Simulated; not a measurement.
TaRh3 (Cu3Au type, space group No. 221), DFT-PBE with PAW potentials, all energies at zero smearing, with the estimated change up to a 700 eV cutoff added, with one set of potentials and settings (totals compare only within such a set). Cell of 4 atoms (1 Ta, 3 Rh): -29143.366 eV.

```tsv
element	reference phase	E (eV/atom)
Ta	Im-3m, 1 atoms in the cell	-9932.2522
Rh	Fm-3m, 1 atoms in the cell	-6402.8911
```

Formation energy per atom, worked out: (-29143.366 − 1×(-9932.2522) − 3×(-6402.8911))/4 = -0.610 eV/atom (-59 kJ per mol of atoms), at 0 K, without zero-point energy or fitted corrections.

Measured, for comparison: ΔH_f (eV/atom) -0.15 [room temperature; 298 K; as given in Amanda Wang, Ryan Kingsbury, Matthew McDermott et al., Scientific Reports (2021), doi:10.1038/s41598-021-94550-5] against -0.61. The calculation is for a static lattice.

Space group Pm-3m (Cu3Au type). The workflow started from a Materials Project entry (that database holds measured and hypothetical structures alike); the Crystallography Open Database files this formula in space group No. 221, but the cells were not matched. Whether it is the stable phase at ambient conditions was not checked. The PBE relaxation kept the symmetry of its start; whether a distortion lowers the energy is not shown. The run is not spin-polarised. The references are the lowest solids computed at this level, not always the standard phases. Scalar-relativistic: spin–orbit coupling is off unless named, which matters more the heavier the elements.

Potentials: the later of the program's two PAW sets.
